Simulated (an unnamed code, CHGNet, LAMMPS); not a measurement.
**Corundum (α-Al2O3): properties by level of theory**

Reference values: lattice constant a 4.759 Å (measured, temperature not stated, not corrected to a static lattice; as tabulated in Lallet et al. (2009), arXiv:0801.3594); lattice parameter c 12.991 Å (measured, temperature not stated, no zero-point or thermal correction; as tabulated in Lallet et al. (2009), arXiv:0801.3594).

| level (code) | lattice constant a (Å) | c axis length (Å) |
|---|---|---|
| ionic model bush1994 (shell model, LAMMPS) | 4.820 | 13.011 |
| ionic model lewis1985c (shell model, LAMMPS) | 4.818 | 12.679 |
| CHGNet-r²SCAN | 4.754 | 12.979 |
| PBEsol (unnamed code) | 4.774 | 13.014 |
| PBE-D4 (unnamed code) | 4.778 | 13.032 |

Differences from the reference values (errors of the level alone only where the reference is corrected to a static lattice):

```csv
level,lattice constant a (%),lattice parameter c (%)
ionic model bush1994,+1.28,+0.15
ionic model lewis1985c,+1.24,-2.40
CHGNet-r²SCAN,-0.11,-0.09
PBEsol,+0.32,+0.18
PBE-D4,+0.40,+0.32
```

Nearest: lattice constant a, not ranked (reference at room or unstated temperature); lattice parameter c, not ranked (reference at room or unstated temperature). Empirical potentials aren't ranked on values they can be fitted to.

Empirical potentials (ionic model bush1994, ionic model lewis1985c) are fitted to chosen data: where that held the value shown, agreement is built in, and what lay outside the fit can be far off. Machine-learned potentials (CHGNet-r²SCAN) are trained on DFT data: a solid inside that data is no test of them.

The unnamed code's density-functional and Hartree–Fock values are scalar-relativistic unless marked +SOC, with PAW data made under PBE.

Differences are worked out from the printed values.

The unnamed code is a program for electronic structure.
